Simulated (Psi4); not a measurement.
# C3HN (cyanoacetylene) at SVWN5/def2-SVPD

What is the vertical electron affinity of C3HN (cyanoacetylene) at SVWN5/def2-SVPD? 

Program for the calculation: Psi4 1.11.

1 further run of the same task is left out (it didn't finish).

**What was measured.**

From NIST CCCBDB, for the gas: dipole moment 3.72 D.

The results are compared with them further down.

### Step 1. Starting point

C3HN: 5 atoms, total charge 0, spin state singlet. SMILES: `C#CC#N`. Geometry: relaxed at PBE0-D4/def2-TZVP.

Bond lengths: C1–C2 1.201 Å, C2–C3 1.369 Å, C3–N4 1.154 Å, C1–H5 1.066 Å. Angles: C1–C2–C3 180.0°, C2–C3–N4 180.0°, C2–C1–H5 179.9°.

### Step 2. Energy and forces at SVWN5/def2-SVPD

File calc.in:

```
memory 1600 mb

molecule molecule1 {
  0 1
  C     -0.137800     1.253000     0.148800
  C     -0.000300     0.068900     0.002100
  C      0.157500    -1.280600    -0.165000
  N      0.291100    -2.418400    -0.305600
  H     -0.260600     2.303500     0.278300
  units angstrom
  symmetry c1
}

set basis def2-SVPD
set puream true
set e_convergence 1e-09
set d_convergence 1e-08
set scf_type pk
set dft_radial_points 99
set dft_spherical_points 590

gradient("scf", dft_functional={"name": "SVWN5", "x_functionals": {"LDA_X": {}}, "c_functionals": {"LDA_C_VWN": {}}})
print_variables()
```

Command:

```
$ psi4 -n 1 calc.in calc.out
```

calc.out:

```text
[...]
  Running in c1 symmetry.
[...]
  Nuclear repulsion =   77.250015080974137
[...]
  Multiplicity = 1
[...]
  Nalpha       = 13
  Nbeta        = 13
[...]
    Number of basis functions: 88
[...]
   @RKS iter   1:  -167.69624828105449   -2.72694e-01   7.63879e-03 DIIS/ADIIS
[...]
   @RKS iter  11:  -167.95528719393525   -7.44649e-12   7.24474e-09 DIIS
[...]
    Orbital Energies [Eh]
    ---------------------
    Doubly Occupied:
       1A    -13.897926     2A     -9.866673     3A     -9.859376
       4A     -9.854758     5A     -0.846501     6A     -0.735691
       7A     -0.625029     8A     -0.510773     9A     -0.380306
      10A     -0.380306    11A     -0.337610    12A     -0.297329
      13A     -0.297329
[...]
  @RKS Final Energy:  -167.95528719393525
   => Energetics <=
    Nuclear Repulsion Energy =             77.2500150809741370
    One-Electron Energy =                -379.7167370453487365
    Two-Electron Energy =                 156.3393183351164453
    DFT Exchange-Correlation Energy =     -21.8278835646770979
    Empirical Dispersion Energy =           0.0000000000000000
    VV10 Nonlocal Energy =                  0.0000000000000000
    Total Energy =                       -167.9552871939352485
[...]
 Multipole Moments:
 ------------------------------------------------------------------------------------
     Multipole            Electronic (a.u.)      Nuclear  (a.u.)        Total (a.u.)
 ------------------------------------------------------------------------------------
 L = 1.  Multiply by 2.5417464519 to convert [e a0] to [Debye]
 Dipole X            :          0.1440024           -0.3192847           -0.1752823
 Dipole Y            :         -1.2377960            2.7353105            1.4975145
 Dipole Z            :         -0.1530931            0.3381480            0.1850549
 Magnitude           :                                                    1.5190520
[...]
  -Total Gradient:
     Atom            X                  Y                   Z
    ------   -----------------  -----------------  -----------------
       1        0.002990859121    -0.025300408552    -0.003111053529
       2       -0.005031912063     0.042821927649     0.005301620898
       3        0.004696726717    -0.040116207459    -0.004980945292
       4       -0.004339132254     0.037140991214     0.004601424668
       5        0.001683391810    -0.014545846012    -0.001810994015
[...]
```

It took 9 s on 1 thread of Intel Xeon 6975P-C (Granite Rapids), shared host; peak memory 0.49 GiB.

### Step 3. The doublet anion

File calc.dat:

```
memory 1600 mb

molecule {
  -1 2
  C     -0.137800     1.253000     0.148800
  C     -0.000300     0.068900     0.002100
  C      0.157500    -1.280600    -0.165000
  N      0.291100    -2.418400    -0.305600
  H     -0.260600     2.303500     0.278300
  symmetry c1
  no_reorient
  no_com
}

set basis def2-SVPD
set reference uks
set puream true
set e_convergence 1e-09
set d_convergence 1e-06
set scf_type pk
set dft_radial_points 99
set dft_spherical_points 590
set maxiter 150
set level_shift 0.3
set level_shift_cutoff 1e-09

result, w = gradient("scf", dft_functional={"name": "SVWN5", "x_functionals": {"LDA_X": {}}, "c_functionals": {"LDA_C_VWN": {}}}, return_wfn=True)
oeprop(w, "QUADRUPOLE", "LOWDIN_CHARGES", "WIBERG_LOWDIN_INDICES")
```

Command:

```
$ psi4 calc.dat calc.out -n 1
```

calc.out:

```text
[...]
  Running in c1 symmetry.
[...]
  Nuclear repulsion =   77.250015080974151
[...]
  Multiplicity = 2
[...]
  Nalpha       = 14
  Nbeta        = 13
[...]
    Number of basis functions: 88
[...]
   @UKS iter   1:  -167.46772283762837   -4.41689e-02   9.90038e-03 ADIIS/DIIS/SHIFT
[...]
   @UKS iter  16:  -167.93981551714921   -9.65258e-10   1.64736e-07 DIIS/SHIFT
[...]
   @S^2 Observed:                7.510151164E-01
[...]
    Orbital Energies [Eh]
    ---------------------
    Alpha Occupied:
       1A    -13.630007     2A     -9.605190     3A     -9.593362
       4A     -9.582647     5A     -0.596004     6A     -0.480701
       7A     -0.367164     8A     -0.265070     9A     -0.137129
      10A     -0.134071    11A     -0.105052    12A     -0.055468
      13A     -0.052632    14A      0.132034
    Alpha Virtual:
      15A      0.431958    16A      0.461941    17A      0.492665
      18A      0.544286    19A      0.580951    20A      0.583558
      21A      0.620431    22A      0.659954    23A      0.660330
      24A      0.661098    25A      0.662585    26A      0.685324
[...]
  @UKS Final Energy:  -167.93981551714921
   => Energetics <=
    Nuclear Repulsion Energy =             77.2500150809741513
    One-Electron Energy =                -386.2864956163881516
    Two-Electron Energy =                 163.2261190287229340
    DFT Exchange-Correlation Energy =     -22.1294540104581365
    Empirical Dispersion Energy =           0.0000000000000000
    VV10 Nonlocal Energy =                  0.0000000000000000
    Total Energy =                       -167.9398155171492135
[...]
  -Total Gradient:
     Atom            X                  Y                   Z
    ------   -----------------  -----------------  -----------------
       1        0.013203295741    -0.113814185304    -0.014188680304
       2       -0.016820459973     0.144488896069     0.017948356692
       3        0.015750660783    -0.134318709520    -0.016617185296
       4       -0.013286723785     0.113337265815     0.014011014741
       5        0.001153160953    -0.009692812487    -0.001153453461
[...]
 Multipole Moments:
 ------------------------------------------------------------------------------------
     Multipole            Electronic (a.u.)      Nuclear  (a.u.)        Total (a.u.)
 ------------------------------------------------------------------------------------
 L = 1.  Multiply by 2.5417464519 to convert [e a0] to [Debye]
 Dipole X            :         -3.8145927            3.5781964           -0.2363963
 Dipole Y            :         29.0549545          -27.1695374            1.8854171
 Dipole Z            :          3.9214062           -3.6764622            0.2449441
 Magnitude           :                                                    1.9159015
 L = 2.  Multiply by 1.3450342976 to convert [e a0^2] to [Debye ang]
 Quadrupole XX       :        -23.0854345            3.2991565          -19.7862780
 Quadrupole XY       :         29.6147052          -27.7633764            1.8513288
[...]
```

Run time: 15 s. Hardware: 1 thread of Intel Xeon 6975P-C (Granite Rapids), shared host; peak memory 0.49 GiB.

### Step 4. Outcome

Level: SVWN5/def2-SVPD.

| quantity | value |
| --- | --- |
| singlet C3HN: total energy | -167.95529 Eh |
| singlet C3HN: dipole moment | 3.86 D |
| singlet C3HN: HOMO energy | -8.09 eV |
| singlet C3HN: LUMO energy | -2.85 eV |
| singlet C3HN: HOMO–LUMO gap | 5.24 eV |
| singlet C3HN: largest force on an atom | 2.234 eV/Å |
| doublet anion: total energy | -167.93982 Eh |
| doublet anion: HOMO energy (highest over α and β) | 3.59 eV |
| doublet anion: ⟨S²⟩ | 0.751 |
| doublet anion: largest force on an atom | 7.537 eV/Å |
| vertical electron affinity (to the doublet anion) | -0.421 eV |

In words: The anion lies 0.42 eV (40.6 kJ/mol) above the neutral: the electron isn't bound at this level, and such a value depends on the basis. The largest force (singlet C3HN) is 2.23 eV/Å: the shape isn't a stationary point for this species at this level. At SVWN5/def2-SVPD: The measured dipole moment is 3.72 D (NIST CCCBDB); the computed value is 0.14 D (4 %) too high. The HOMO (doublet anion) lies at positive energy, 3.59 eV, as semi-local functionals often give for anions; only total energies tell whether the electron is bound.
